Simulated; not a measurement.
# C₆H₅F: one molecule under many settings

How do the results and run time of C₆H₅F respond when the settings are drawn wide?

Computed with an electronic-structure code, Gaussian basis. Level: the settings change from run to run.

### Step 1. The relaxed structure

The geometry comes from an earlier relaxation with PBE0-D4 in a triple-zeta def2 set; it is a stationary point, not always the lowest conformer.

SMILES `Fc1ccccc1`, 12 atoms, charge 0, spin multiplicity 1.

Atoms are counted from 1 here; the program's logs count them from 0.

Bond lengths: F1–C2 1.340 Å, C2–C3 1.381 Å, C2–C7 1.381 Å, C3–C4 1.387 Å, C3–H8 1.083 Å, C4–C5 1.387 Å, C4–H9 1.084 Å, C5–C6 1.387 Å, C5–H10 1.083 Å, C6–C7 1.387 Å, C6–H11 1.084 Å, C7–H12 1.083 Å. Angles: F1–C2–C3 118.9°, F1–C2–C7 118.9°, C3–C2–C7 122.3°, C2–C3–C4 118.5°, C2–C3–H8 119.7°, C4–C3–H8 121.9°, C3–C4–C5 120.5°, C3–C4–H9 119.4°, C5–C4–H9 120.1°, C4–C5–C6 119.8°, C4–C5–H10 120.1°, C6–C5–H10 120.1°, C5–C6–C7 120.5°, C5–C6–H11 120.1°, C7–C6–H11 119.4°, C2–C7–C6 118.5°, C2–C7–H12 119.7°, C6–C7–H12 121.9°.

### Step 2. wPBEh/def2-TZVPD

This run has charge +1, multiplicity 2, a point charge of 2.00 e beside it.

in.yaml reads:

```yaml
crystal:
  periodic: [false, false, false]
  atoms:
    - {symbol: F, position_ang: [0.379794, -2.656512, -0.046091]}
    - {symbol: C, position_ang: [0.193055, -1.330265, -0.021625]}
    - {symbol: C, position_ang: [-0.739210, -0.804417, 0.851275]}
    - {symbol: C, position_ang: [-0.926042, 0.569741, 0.869950]}
    - {symbol: C, position_ang: [-0.190158, 1.391576, 0.028618]}
    - {symbol: C, position_ang: [0.739674, 0.835790, -0.838156]}
    - {symbol: C, position_ang: [0.939493, -0.536293, -0.870170]}
    - {symbol: H, position_ang: [-1.301042, -1.466832, 1.497955]}
    - {symbol: H, position_ang: [-1.653681, 0.998749, 1.549002]}
    - {symbol: H, position_ang: [-0.341139, 2.464052, 0.048430]}
    - {symbol: H, position_ang: [1.317189, 1.473255, -1.497496]}
    - {symbol: H, position_ang: [1.659069, -0.994044, -1.537494]}
basis:
  gaussian: {orbitals: def2-TZVPD, point_charges: [{charge: 2.00, position_ang: [6.536, -0.032, 0.629]}]}
total_charge: 1
magnetization: {spin_polarized: true, initial_magnetization: 1}
hamiltonian: {xc: {name: wPBEh}}
output: {forces: true}
```

The run is started by

```console
$ dft run in.yaml --threads 4 --pin off --events-out ev --progress --plain --max-ram 10444MiB
```

The log of the run, cut to the lines that bear on the results:

```text
Functional definition: wPBEh
  name "wPBEh"
  cite "Heyd, Scuseria & Ernzerhof, J. Chem. Phys. 118, 8207 (2003) doi:10.1063/1.1564060"
  cite "Krukau, Vydrov, Izmaylov & Scuseria, J. Chem. Phys. 125, 224106 (2006) doi:10.1063/1.2404663"
  cite "Heyd & Scuseria, J. Chem. Phys. 120, 7274 (2004) doi:10.1063/1.1668634"
  cite "Ernzerhof & Perdew, J. Chem. Phys. 109, 3313 (1998) doi:10.1063/1.476928"
  cite "Perdew, Burke & Ernzerhof, Phys. Rev. Lett. 77, 3865 (1996) doi:10.1103/PhysRevLett.77.3865"
  parent pbe
[...]
1496 factors; their error is unknown
167 factors; integrals over basis functions are off by at most 5.5e-7 eV
[...]
mean field -9000.98537104 eV, -330.7801112986 hartree, gradient 1.2e-5 eV, S^2 0.764506; 3 other end points of the search recorded, 0 dependent functions left out
[...]
reference -9000.98541701 eV, -330.7801129881 hartree; 25, 24 occupied and 282, 283 virtual orbitals, 1496 factors
Total energy: -9000.98541701 eV, -330.7801129881 hartree
Atom 0 at     0.379794    -2.656512    -0.046091 Å, force    -0.243816     2.134026     0.035059 eV/Å
Atom 1 at     0.193055    -1.330265    -0.021625 Å, force     0.237992    -2.895304    -0.102414 eV/Å
Atom 2 at    -0.739210    -0.804417     0.851275 Å, force    -1.335983     1.265202     1.169957 eV/Å
Atom 3 at    -0.926042     0.569741     0.869950 Å, force    -0.787185    -1.517649     0.968074 eV/Å
Atom 4 at    -0.190158     1.391576     0.028618 Å, force    -0.409471     0.855395     0.226013 eV/Å
Atom 5 at     0.739674     0.835790    -0.838156 Å, force     1.395560    -1.571098    -1.158279 eV/Å
Atom 6 at     0.939493    -0.536293    -0.870170 Å, force     0.970940     1.728884    -1.069794 eV/Å
Atom 7 at    -1.301042    -1.466832     1.497955 Å, force    -0.080167    -0.029271     0.033509 eV/Å
Atom 8 at    -1.653681     0.998749     1.549002 Å, force    -0.032087    -0.016953    -0.004071 eV/Å
Atom 9 at    -0.341139     2.464052     0.048430 Å, force    -0.052215     0.079207    -0.006870 eV/Å
Atom 10 at     1.317189     1.473255    -1.497496 Å, force    -0.085256     0.006184    -0.065992 eV/Å
Atom 11 at     1.659069    -0.994044    -1.537494 Å, force    -0.104999    -0.027877    -0.115735 eV/Å
Dipole moment:    -0.423413     0.641569     0.072263 e Å
```

It took 36 s on 4 threads of Intel Xeon, shared host; peak memory 1.6 GiB.

Largest force 2.907 eV/Å, ⟨S²⟩ 0.765.

### Step 3. wB97M-V/pcseg-2

Set apart from the defaults: relativity set to none.

in.yaml: that of step 2 with these lines changed.

```diff
@@ -16,6 +16,3 @@
 basis:
-  gaussian: {orbitals: def2-TZVPD, point_charges: [{charge: 2.00, position_ang: [6.536, -0.032, 0.629]}]}
-total_charge: 1
-magnetization: {spin_polarized: true, initial_magnetization: 1}
-hamiltonian: {xc: {name: wPBEh}}
-output: {forces: true}
+  gaussian: {orbitals: pcseg-2}
+hamiltonian: {xc: {name: wB97M-V}, pseudopotentials: {relativity: none}}
```

Same command.

The log of the run, cut to the lines that bear on the results:

```text
Functional definition: wB97M-V
  name "wB97M-V"
  cite "Mardirossian & Head-Gordon, J. Chem. Phys. 144, 214110 (2016) doi:10.1063/1.4952647"
  cite "Becke, J. Chem. Phys. 107, 8554 (1997) doi:10.1063/1.475007"
  cite "Vydrov & Van Voorhis, J. Chem. Phys. 133, 244103 (2010) doi:10.1063/1.3521275"
  # Of w^i u^j: cxij and so on, Table III.
[...]
  gx(w, u) = 1 - cx + cx01*u + cx10*w
  gss(w, u) = css00 + css04*u^4 + css10*w + css20*w^2 + css43*w^4*u^3
  gos(w, u) = cos00 + cos10*w + (cos20 + cos21*u)*w^2 + (cos60 + cos61*u)*w^6
[...]
      + integral(e_c_pw_mod_opposite_spin*gos(b97_w_opposite, b97_u_opposite)) + vv10(b, c)
1375 factors; their error is unknown
365 factors; integrals over basis functions are off by at most 1.0e-5 eV
[...]
mean field -9020.19164912 eV, -331.4859289995 hartree, gradient 4.8e-5 eV, S^2 0.000000; 0 other end points of the search recorded, 0 dependent functions left out
reference -9020.19170584 eV, -331.4859310840 hartree; 25, 25 occupied and 255, 255 virtual orbitals, 1375 factors
Total energy: -9020.19170584 eV, -331.4859310840 hartree
```

Wall time 8.6 s (4 threads of Intel Xeon, shared host); peak memory 0.79 GiB.

### Step 4. B2GP-PLYP/aug-cc-pVTZ

Options: multiplicity 3, atoms shaken by 0.15 Å, density fitting with cc-pVTZ-jkfit, finite nuclei, high accuracy.

in.yaml reads:

```yaml
crystal:
  periodic: [false, false, false]
  atoms:
    - {symbol: F, position_ang: [0.298037, -2.625082, -0.104714]}
    - {symbol: C, position_ang: [0.242883, -1.337284, -0.221164]}
    - {symbol: C, position_ang: [-0.739587, -0.865833, 0.951993]}
    - {symbol: C, position_ang: [-1.016982, 0.438298, 0.534650]}
    - {symbol: C, position_ang: [-0.241809, 1.305359, -0.005176]}
    - {symbol: C, position_ang: [0.635753, 0.913912, -0.994719]}
    - {symbol: C, position_ang: [1.005628, -0.287908, -0.812597]}
    - {symbol: H, position_ang: [-1.327235, -1.464449, 1.485812]}
    - {symbol: H, position_ang: [-1.604660, 1.158346, 1.280008]}
    - {symbol: H, position_ang: [-0.375718, 2.277875, 0.026864]}
    - {symbol: H, position_ang: [1.165627, 1.607544, -1.345761]}
    - {symbol: H, position_ang: [1.905550, -0.931640, -1.455441]}
basis:
  gaussian: {orbitals: aug-cc-pVTZ, fitting: {mean_field: cc-pVTZ-jkfit}, nuclear_model: gaussian}
magnetization: {spin_polarized: true, initial_magnetization: 2}
hamiltonian: {xc: {name: B2GP-PLYP}}
accuracy: high
output: {forces: true}
```

Launched as before.

The log of the run, cut to the lines that bear on the results:

```text
Functional definition: B2GP-PLYP
  name "B2GP-PLYP"
  cite "Karton, Tarnopolsky, Lamère, Schatz & Martin, J. Phys. Chem. A 112, 12868 (2008) doi:10.1021/jp801805p"
  cite "Becke, Phys. Rev. A 38, 3098 (1988) doi:10.1103/PhysRevA.38.3098"
  cite "Lee, Yang & Parr, Phys. Rev. B 37, 785 (1988) doi:10.1103/PhysRevB.37.785"
[...]
703 factors; integrals over basis functions are off by at most 8.3e-1 eV
[...]
mean field -8993.16852297 eV, -330.4928474307 hartree, gradient 6.1e-8 eV, S^2 2.116340; 2 other end points of the search recorded, 0 dependent functions left out
7 core orbitals not correlated: weight in the atoms' cores, before any rotation towards them, 1.000 or more for the frozen orbitals, at most 0.000 for the correlated occupied ones
reference -8993.16854733 eV, -330.4928483257 hartree; 19, 17 occupied and 411, 413 virtual orbitals, 703 factors
[...]
Atom 2 at    -0.739587    -0.865833     0.951993 Å, force     2.940405     2.519668    -5.103695 eV/Å
Atom 3 at    -1.016982     0.438298     0.534650 Å, force    -5.076101     1.599149     8.079095 eV/Å
Atom 4 at    -0.241809     1.305359    -0.005176 Å, force     0.150066    -0.549043    -3.016306 eV/Å
Atom 5 at     0.635753     0.913912    -0.994719 Å, force    -1.340588    -1.176692     1.765561 eV/Å
Atom 6 at     1.005628    -0.287908    -0.812597 Å, force     5.225929   -10.486972    -3.874837 eV/Å
Atom 7 at    -1.327235    -1.464449     1.485812 Å, force    -2.141962    -2.348037     1.893445 eV/Å
Atom 8 at    -1.604660     1.158346     1.280008 Å, force    -0.026953    -2.387599    -1.084843 eV/Å
Atom 9 at    -0.375718     2.277875     0.026864 Å, force    -1.035125     4.510914     0.879883 eV/Å
Atom 10 at     1.165627     1.607544    -1.345761 Å, force     4.376523     4.901018    -3.636651 eV/Å
Atom 11 at     1.905550    -0.931640    -1.455441 Å, force    -2.159825     2.502881     1.516290 eV/Å
Dipole moment:     0.082467     0.222449    -0.028892 e Å
```

It took 2.1 min on 4 threads of Intel Xeon, shared host; peak memory 2.1 GiB.

Largest force 12.341 eV/Å, dipole 1.15 D, ⟨S²⟩ 2.116. The spin excess of 0.12 shows a contaminated determinant.

### Step 5. PBE0/def2-SVPD

Options: finite nuclei, D3(BJ) with three-body dispersion, high accuracy, the search for lower states set to full.

in.yaml reads:

```yaml
crystal:
  periodic: [false, false, false]
  atoms:
    - {symbol: F, position_ang: [0.379794, -2.656512, -0.046091]}
    - {symbol: C, position_ang: [0.193055, -1.330265, -0.021625]}
    - {symbol: C, position_ang: [-0.739210, -0.804417, 0.851275]}
    - {symbol: C, position_ang: [-0.926042, 0.569741, 0.869950]}
    - {symbol: C, position_ang: [-0.190158, 1.391576, 0.028618]}
    - {symbol: C, position_ang: [0.739674, 0.835790, -0.838156]}
    - {symbol: C, position_ang: [0.939493, -0.536293, -0.870170]}
    - {symbol: H, position_ang: [-1.301042, -1.466832, 1.497955]}
    - {symbol: H, position_ang: [-1.653681, 0.998749, 1.549002]}
    - {symbol: H, position_ang: [-0.341139, 2.464052, 0.048430]}
    - {symbol: H, position_ang: [1.317189, 1.473255, -1.497496]}
    - {symbol: H, position_ang: [1.659069, -0.994044, -1.537494]}
basis:
  gaussian: {orbitals: def2-SVPD, nuclear_model: gaussian}
hamiltonian: {xc: {name: PBE0}, dispersion: d3bjatm}
accuracy: high
scf: {lower_state_search: full}
output: {forces: true}
```

Launched as before.

The log of the run, cut to the lines that bear on the results:

```text
Functional definition: PBE0
  name "PBE0"
  cite "Adamo & Barone, J. Chem. Phys. 110, 6158 (1999) doi:10.1063/1.478522"
  cite "Perdew, Burke & Ernzerhof, Phys. Rev. Lett. 77, 3865 (1996) doi:10.1103/PhysRevLett.77.3865"
  parent pbe
[...]
3718 factors; integrals over basis functions are off by at most 3.1e-9 eV
[...]
mean field -9003.93413947 eV, -330.8884765396 hartree, gradient 8.7e-8 eV, S^2 0.000000; 0 other end points of the search recorded, 0 dependent functions left out
[...]
reference -9003.93414298 eV, -330.8884766687 hartree; 25, 25 occupied and 158, 158 virtual orbitals, 3718 factors
Total energy: -9004.19381668 eV, -330.8980195013 hartree
Atom 0 at     0.379794    -2.656512    -0.046091 Å, force     0.010119    -0.071890    -0.001340 eV/Å
Atom 1 at     0.193055    -1.330265    -0.021625 Å, force     0.040853    -0.290222    -0.005358 eV/Å
Atom 2 at    -0.739210    -0.804417     0.851275 Å, force    -0.059493    -0.054617     0.066498 eV/Å
Atom 3 at    -0.926042     0.569741     0.869950 Å, force    -0.066099     0.030548     0.062951 eV/Å
Atom 4 at    -0.190158     1.391576     0.028618 Å, force    -0.015194     0.107966     0.001904 eV/Å
Atom 5 at     0.739674     0.835790    -0.838156 Å, force     0.054831     0.049856    -0.061267 eV/Å
Atom 6 at     0.939493    -0.536293    -0.870170 Å, force     0.071985    -0.033674    -0.068106 eV/Å
Atom 7 at    -1.301042    -1.466832     1.497955 Å, force    -0.142259    -0.170244     0.164025 eV/Å
Atom 8 at    -1.653681     0.998749     1.549002 Å, force    -0.186449     0.112011     0.173663 eV/Å
Atom 9 at    -0.341139     2.464052     0.048430 Å, force    -0.038479     0.273179     0.005021 eV/Å
Atom 10 at     1.317189     1.473255    -1.497496 Å, force     0.147386     0.165375    -0.168611 eV/Å
Atom 11 at     1.659069    -0.994044    -1.537494 Å, force     0.182799    -0.118288    -0.169378 eV/Å
Dipole moment:    -0.044617     0.316961     0.005859 e Å
```

Wall time 13 s (4 threads of Intel Xeon, shared host); peak memory 1.1 GiB.

Largest force 0.293 eV/Å, dipole 1.54 D.

[end of part 1 of 2]
